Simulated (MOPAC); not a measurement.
A run for MOPAC: PM6 on CH4S (SMILES CS).

```
PM6 1SCF PRECISE CHARGE=0 THREADS=1
CH4S

C      1.07491902 1     0.53177666 1     4.15623731 1
S     -0.60889055 1    -0.16030162 1     4.09292931 1
H      1.65645810 1     0.22860904 1     3.28814850 1
H      0.95772261 1     1.61379355 1     4.13968382 1
H      1.58434763 1     0.24575674 1     5.07370924 1
H     -0.25692070 1    -1.45614970 1     4.09701372 1
```

The log:

```
*******************************************************************************
 **                                                                           **
 **                              MOPAC v23.2.5                                **
 **                                                                           **
 *******************************************************************************
 ** MOPAC's Digital Object Identifier: https://doi.org/10.5281/zenodo.6511958 **
 **                                                                           **
 ** Please cite the open-source release paper for use of this MOPAC version:  **
 ** J. E. Moussa and J. J. P. Stewart (2026)                                  **
 ** MOPAC: An open-source semiempirical molecular orbital program             **
 ** J. Open Source Softw., 11(119), 8025, https://doi.org/10.21105/joss.08025 **
 *******************************************************************************

                              PM6 CALCULATION RESULTS

 *******************************************************************************
 *  PM6        - The PM6 Hamiltonian to be used
 *
 *
 *
 *                 CHARGE ON SYSTEM = 0
 *
 *
 *
 *  PRECISE    - TIGHTER CRITERIA TO BE USED
 *  1SCF       - DO 1 SCF AND THEN STOP
 *  THREADS=1  - MULTI-THREADING NOT USED
 *  T=         - A TIME OF 172800.0 SECONDS REQUESTED
 *  DUMP=N     - RESTART FILE WRITTEN EVERY 7200.0 SECONDS REQUESTED
 *******************************************************************************
PM6 1SCF PRECISE CHARGE=0 THREADS=1
 CH4S

   ATOM   CHEMICAL          X               Y               Z
  NUMBER   SYMBOL      (ANGSTROMS)     (ANGSTROMS)     (ANGSTROMS)

     1       C          1.07491902  *   0.53177666  *   4.15623731  *
     2       S         -0.60889055  *  -0.16030162  *   4.09292931  *
     3       H          1.65645810  *   0.22860904  *   3.28814850  *
     4       H          0.95772261  *   1.61379355  *   4.13968382  *
     5       H          1.58434763  *   0.24575674  *   5.07370924  *
     6       H         -0.25692070  *  -1.45614970  *   4.09701372  *



          CARTESIAN COORDINATES

    NO.       ATOM           X           Y           Z

     1         C          1.0749      0.5318      4.1562
     2         S         -0.6089     -0.1603      4.0929
     3         H          1.6565      0.2286      3.2881
     4         H          0.9577      1.6138      4.1397
     5         H          1.5843      0.2458      5.0737
     6         H         -0.2569     -1.4561      4.0970

 General Reference for PM6:
 "Optimization of Parameters for Semiempirical Methods V: Modification of NDDO Approximations
 and Application to 70 Elements", J. J. P. Stewart, J. Mol. Mod., 13, 1173-1213 (2007)
 URL: https://link.springer.com/article/10.1007/s00894-007-0233-4

           Empirical Formula: C H4 S  =     6 atoms



      MOLECULAR POINT GROUP   :   Cs


      RHF CALCULATION, NO. OF DOUBLY OCCUPIED LEVELS = 7


 -------------------------------------------------------------------------------
 PM6 1SCF PRECISE CHARGE=0 THREADS=1
 CH4S



     1SCF WAS SPECIFIED, SO BFGS WAS NOT USED
     SCF FIELD WAS ACHIEVED


                              PM6 CALCULATION
                                                       MOPAC v23.2.5 Linux




          FINAL HEAT OF FORMATION =         -3.11729 KCAL/MOL =     -13.04273 KJ/MOL


          COSMO AREA              =         82.13 SQUARE ANGSTROMS
          COSMO VOLUME            =         64.72 CUBIC ANGSTROMS

          IONIZATION POTENTIAL    =          8.954120 EV
          HOMO LUMO ENERGIES (EV) =         -8.954  0.479
          NO. OF FILLED LEVELS    =          7
          MOLECULAR WEIGHT        =         48.1026         POINT GROUP:  Cs

          MOLECULAR DIMENSIONS (Angstroms)

            Atom       Atom       Distance
            H     6    H     4     3.30178
            S     2    H     3     2.12780
            H     5    S     2     1.61930


          SCF CALCULATIONS        =          1





   ATOM   CHEMICAL          X               Y               Z
  NUMBER   SYMBOL      (ANGSTROMS)     (ANGSTROMS)     (ANGSTROMS)

     1       C          1.07491902  *   0.53177666  *   4.15623731  *
     2       S         -0.60889055  *  -0.16030162  *   4.09292931  *
     3       H          1.65645810  *   0.22860904  *   3.28814850  *
     4       H          0.95772261  *   1.61379355  *   4.13968382  *
     5       H          1.58434763  *   0.24575674  *   5.07370924  *
     6       H         -0.25692070  *  -1.45614970  *   4.09701372  *

                             CARTESIAN COORDINATES

   1    C        1.074919020     0.531776660     4.156237310
   2    S       -0.608890550    -0.160301620     4.092929310
   3    H        1.656458100     0.228609040     3.288148500
   4    H        0.957722610     1.613793550     4.139683820
   5    H        1.584347630     0.245756740     5.073709240
   6    H       -0.256920700    -1.456149700     4.097013720


           Empirical Formula: C H4 S  =     6 atoms



      MOLECULAR POINT GROUP   :   Cs


                  EIGENVALUES
 -29.95291 -23.52246 -15.10980 -14.69590 -13.23019 -11.16608  -8.95412   0.47909
   1.22435   2.51787   2.58548   2.64136   2.97149   3.86527   5.31129   5.36497
   6.14964


              NET ATOMIC CHARGES AND DIPOLE CONTRIBUTIONS

  ATOM NO.   TYPE          CHARGE      No. of ELECS.   s-Pop       p-Pop       d-Pop
    1          C          -0.491300        4.4913     1.09965     3.39166
    2          S          -0.205261        6.2053     1.92327     4.14851     0.13348
    3          H           0.171219        0.8288     0.82878
    4          H           0.178962        0.8210     0.82104
    5          H           0.171434        0.8286     0.82857
    6          H           0.174946        0.8251     0.82505
 DIPOLE           X         Y         Z       TOTAL
 POINT-CHG.     1.338    -0.543     0.040     1.444
 HYBRID         0.334     0.239     0.013     0.411
 SUM            1.672    -0.303     0.053     1.700


          ATOMIC ORBITAL ELECTRON POPULATIONS

     Atom    s        px        py        pz      x^2-y^2     xz        z^2       yz        xy
    1  C   1.09965   1.03272   1.17192   1.18701
    2  S   1.92327   1.08536   1.07176   1.99139   0.06707   0.00605   0.03286   0.00405   0.02346
    3  H   0.82878
    4  H   0.82104
    5  H   0.82857
    6  H   0.82505

 **********************
 *                    *
 * JOB ENDED NORMALLY *
 *                    *
 **********************




 == MOPAC DONE ==
```

The run finished.

Cost: around 0.020 core-seconds (rough).
